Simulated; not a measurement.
# BSiH (singlet): one geometry, many settings at distance Si1–B2 = 2.260 Å

Aim: run BSiH (singlet) at one geometry under a spread of methods and options, and see what each costs and gives.

The runs use an electronic-structure code, Gaussian basis; the settings change from run to run.

18 further runs of the same task are left out: 2 for a mislabelled method, 13 that didn't finish, 3 set aside as unsound or not needed.

## (1) The geometry

The geometry derives from a PBE0/def2-TZVP stationary point (not a proven minimum). One bond is set to the value named and the two fragments are kept rigid.

3 atoms, charge 0, spin multiplicity 1.

Atoms are counted from 1 here; the program's logs count them from 0.

Bond lengths: Si1–H3 1.516 Å.

## (2) MP2 on UHF/6-31++G**

Input file in.yaml:

```yaml
crystal:
  periodic: [false, false, false]
  atoms:
    - {symbol: Si, position_ang: [0.000000, 0.000000, 0.248045]}
    - {symbol: B, position_ang: [0.000000, 0.000000, -2.011955]}
    - {symbol: H, position_ang: [0.000000, 0.000000, 1.763910]}
basis:
  gaussian: {orbitals: "6-31++G**"}
magnetization: {spin_polarized: true, initial_magnetization: 0}
correlation: {method: mp2, electrons: outside_noble_gas}
```

Launch:

```sh
$ dft run in.yaml --threads 1 --pin off --events-out ev --progress --plain --max-ram 2393MiB
```

The log of the run:

```text
Functional definition: HF
  name "HF"
  cite "Fock, Z. Phys. 61, 126 (1930) doi:10.1007/BF01340294"
  parent pbe
  exchange = exact_x
  correlation = 0
409 factors; integrals over basis functions are off by at most 2.0e-3 eV
mean field evaluation 1: about -8541.5087 eV, gradient 5.4e0 eV
mean field evaluation 2: about -8541.5222 eV, gradient 5.4e0 eV
mean field evaluation 4: about -8542.0362 eV, gradient 1.1e0 eV
mean field evaluation 8: about -8542.0722 eV, gradient 9.2e-2 eV
mean field evaluation 16: about -8542.1425 eV, gradient 5.6e-1 eV
mean field evaluation 32: about -8542.9349 eV, gradient 1.3e-1 eV
mean field evaluation 64: about -8542.4995 eV, gradient 8.7e-1 eV
mean field evaluation 96: about -8542.4503 eV, gradient 4.8e-1 eV
mean field evaluation 128: about -8542.0728 eV, gradient 2.9e-6 eV
mean field evaluation 160: about -8542.9298 eV, gradient 5.9e-4 eV
mean field evaluation 192: about -8542.3875 eV, gradient 3.2e-4 eV
mean field evaluation 224: about -8542.9329 eV, gradient 1.8e-1 eV
mean field evaluation 256: about -8542.1171 eV, gradient 7.2e-1 eV
mean field evaluation 288: about -8542.3875 eV, gradient 1.1e-2 eV
mean field evaluation 320: about -8542.0640 eV, gradient 3.7e-1 eV
mean field -8542.93985654 eV, -313.9472491151 hartree, gradient 1.6e-6 eV, S^2 1.129842; 23 other end points of the search recorded, 0 dependent functions left out
6 core orbitals not correlated: weight in the atoms' cores, before any rotation towards them, 1.000 or more for the frozen orbitals, at most 0.000 for the correlated occupied ones
reference -8542.93985654 eV, -313.9472491151 hartree; 4, 4 occupied and 38, 38 virtual orbitals, 409 factors
second order -3.41159559 eV of doubles, -0.00000000 eV of singles
Total energy: -8546.35145213 eV, -314.0726229408 hartree
```

Wall time 2.5 s (1 thread of Arm Neoverse V1, shared host).

From the report: ⟨S²⟩ of the determinant 1.130 (pure singlet: 0.00). The determinant is far from a pure spin state, so its energy mixes those of several spin states (harmless only where they are near-degenerate, as at dissociation).

## (3) CCSDT(Q)/B on RHF/cc-pVDZ

Input file in.yaml:

```yaml
crystal:
  periodic: [false, false, false]
  atoms:
    - {symbol: Si, position_ang: [0.000000, 0.000000, 0.248045]}
    - {symbol: B, position_ang: [0.000000, 0.000000, -2.011955]}
    - {symbol: H, position_ang: [0.000000, 0.000000, 1.763910]}
basis:
  gaussian: {orbitals: cc-pVDZ, point_charges: [{charge: 0.50, position_ang: [2.812, -0.177, 0.483]}]}
magnetization: {spin_polarized: false}
correlation: {method: ccsdt_q_b, electrons: valence}
```

Same command.

The log of the run, cut to the lines that bear on the results:

```text
Functional definition: HF
  name "HF"
  cite "Fock, Z. Phys. 61, 126 (1930) doi:10.1007/BF01340294"
  parent pbe
[...]
662 factors; integrals over basis functions are off by at most 1.5e-7 eV
[...]
mean field -8543.13053568 eV, -313.9542564445 hartree, gradient 9.3e-6 eV, S^2 0.000000; 6 other end points of the search recorded, 0 dependent functions left out; unrestricted orbitals would lower it
[...]
determinant -8543.13053568 eV, -313.9542564445 hartree, with singles and doubles -8548.27294256 eV, -314.1432364115 hartree
determinant -8542.28024070 eV, -313.9230086803 hartree, with singles and doubles -8547.58864758 eV, -314.1180890351 hartree
6 core orbitals not correlated: weight in the atoms' cores, before any rotation towards them, 1.000 or more for the frozen orbitals, at most 0.000 for the correlated occupied ones
reference -8543.13053568 eV, -313.9542564445 hartree; 4, 4 occupied and 27, 27 virtual orbitals, 662 factors
second order -3.96889179 eV of doubles, -0.00000000 eV of singles
cycle   1  -4.64408436 eV  change   -6.8e-1 eV  update   1.3e-1
[...]
cycle  33  -5.51257824 eV  change   -3.7e-7 eV  update   4.0e-7
perturbative correction -0.03356665 eV, -0.0012335515 hartree
Total energy: -8548.67668057 eV, -314.1580735097 hartree
```

It took 4.2 s on 1 thread of Arm Neoverse V1, shared host.

From the report: correlation -5.5461 eV; T1 0.048; largest double amplitude 0.19.

## (4) BCCD(T)/cc-pVDZ

Input file in.yaml:

```yaml
crystal:
  periodic: [false, false, false]
  atoms:
    - {symbol: Si, position_ang: [0.000000, 0.000000, 0.248045]}
    - {symbol: B, position_ang: [0.000000, 0.000000, -2.011955]}
    - {symbol: H, position_ang: [0.000000, 0.000000, 1.763910]}
basis:
  gaussian: {orbitals: cc-pVDZ, fitting: {mean_field: def2-universal-jkfit}}
magnetization: {spin_polarized: true, initial_magnetization: 0}
hamiltonian: {xc: {name: PBE}, pseudopotentials: {relativity: none}}
correlation: {method: bccd_t, electrons: outside_noble_gas}
```

The command is unchanged.

The log of the run, cut to the lines that bear on the results:

```text
Functional definition: PBE
  name "PBE"
  cite "Perdew, Burke & Ernzerhof, Phys. Rev. Lett. 77, 3865 (1996) doi:10.1103/PhysRevLett.77.3865"
  parent pbe
[...]
221 factors; integrals over basis functions are off by at most 3.4e-1 eV
[...]
mean field -8558.41371024 eV, -314.5159027502 hartree, gradient 1.2e-6 eV, S^2 1.006515; 12 other end points of the search recorded, 0 dependent functions left out
6 core orbitals not correlated: weight in the atoms' cores, before any rotation towards them, 1.000 or more for the frozen orbitals, at most 0.000 for the correlated occupied ones
reference -8542.96036775 eV, -313.9480028884 hartree; 4, 4 occupied and 27, 27 virtual orbitals, 221 factors
second order -4.30363160 eV of doubles, -0.34261376 eV of singles
cycle   1  -4.90173254 eV  change   -2.7e-1 eV  update   1.2e-1
[...]
cycle  16  -5.33400756 eV  change    2.3e-6 eV  update   3.4e-6
perturbative correction -0.34706017 eV, -0.0127542261 hartree
WARN: the results are in doubt because among natural orbitals full CI differs from the method by +0.631 eV
Total energy: -8548.64143548 eV, -314.1567782767 hartree
In doubt: among natural orbitals full CI differs from the method by +0.631 eV
```

It took 8 s on 1 thread of Arm Neoverse V1, shared host.

From the report: ⟨S²⟩ of the determinant 1.007 (pure singlet: 0.00); correlation -5.6811 eV; largest double amplitude 0.15. The determinant is far from a pure spin state, so its energy mixes those of several spin states (harmless only where they are near-degenerate, as at dissociation). Mind the lines of doubt at the end of the log.

## (5) CCSDT on UHF/cc-pVDZ

Input file in.yaml:

```yaml
crystal:
  periodic: [false, false, false]
  atoms:
    - {symbol: Si, position_ang: [0.000000, 0.000000, 0.248045]}
    - {symbol: B, position_ang: [0.000000, 0.000000, -2.011955]}
    - {symbol: H, position_ang: [0.000000, 0.000000, 1.763910]}
basis:
  gaussian: {orbitals: cc-pVDZ}
magnetization: {spin_polarized: true, initial_magnetization: 0}
correlation: {method: ccsdt, electrons: valence}
accuracy: high
scf: {omitted_lower_state_checks: [cluster_reference]}
output: {forces: true}
```

Launched as before.

The log of the run, cut to the lines that bear on the results:

```text
Functional definition: HF
  name "HF"
  cite "Fock, Z. Phys. 61, 126 (1930) doi:10.1007/BF01340294"
  parent pbe
[...]
722 factors; integrals over basis functions are off by at most 3.1e-9 eV
[...]
mean field -8543.56072576 eV, -313.9700656384 hartree, gradient 2.0e-8 eV, S^2 1.124998; 24 other end points of the search recorded, 0 dependent functions left out
6 core orbitals not correlated: weight in the atoms' cores, before any rotation towards them, 1.000 or more for the frozen orbitals, at most 0.000 for the correlated occupied ones
reference -8543.56072576 eV, -313.9700656384 hartree; 4, 4 occupied and 27, 27 virtual orbitals, 722 factors
second order -3.57715298 eV of doubles, -0.00000000 eV of singles
cycle   1  -4.24931570 eV  change   -6.7e-1 eV  update   1.2e-1
[...]
cycle  56  -5.38039872 eV  change  -7.9e-10 eV  update  4.0e-10
WARN: the results are in doubt because among natural orbitals full CI differs from the method by +0.787 eV
[...]
WARN: the results are in doubt because the forces break the atoms' symmetry
Total energy: -8548.94112448 eV, -314.1677916442 hartree
Atom 0 at     0.000000     0.000000     0.248045 Å, force     0.072377     0.000000    -1.556316 eV/Å
Atom 1 at     0.000000     0.000000    -2.011955 Å, force    -0.029056    -0.000000     1.489647 eV/Å
Atom 2 at     0.000000     0.000000     1.763910 Å, force    -0.043320    -0.000000     0.066669 eV/Å
Dipole moment:    -0.003329    -0.000000     0.179826 e Å
In doubt: the forces break the atoms' symmetry
In doubt: among natural orbitals full CI differs from the method by +0.787 eV
Checks for a lower state left out: cluster_reference
```

Run time: 81 s. Hardware: 1 thread of Arm Neoverse V1, shared host; peak memory 0.41 GiB.

From the report: ⟨S²⟩ of the determinant 1.125 (pure singlet: 0.00); correlation -5.3804 eV; T1 0.068; largest double amplitude 0.67. The determinant is far from a pure spin state, so its energy mixes those of several spin states (harmless only where they are near-degenerate, as at dissociation). The program marks this result as in doubt; its last lines say why.

## (6) The runs in one table

 † marks a result that the program doubts.

| level | correlated | functions | energy (eV) | time |
| --- | --- | --- | --- | --- |
| MP2 on UHF/6-31++G** | outside noble gas | 48 | -8546.3515 | 2.5 s |
| CCSDT(Q)/B on RHF/cc-pVDZ (beside a point charge) | valence | 37 | -8548.6767 | 4.2 s |
| BCCD(T)/cc-pVDZ (on PBE orbitals) † | outside noble gas | 37 | -8548.6414 | 8 s |
| CCSDT on UHF/cc-pVDZ † | valence | 37 | -8548.9411 | 81 s |

## (7) Results

| quantity | value |
| --- | --- |
| runs | 4 |
| quickest | MP2 on UHF/6-31++G**, 2.5 s |
| slowest | CCSDT on UHF/cc-pVDZ †, 81 s |

Total energies in different bases, with other cores or another treatment of relativity can't be set against each other. CCSDT on UHF/cc-pVDZ † took 32 times as long as MP2 on UHF/6-31++G**; the jobs differ in more than the method.
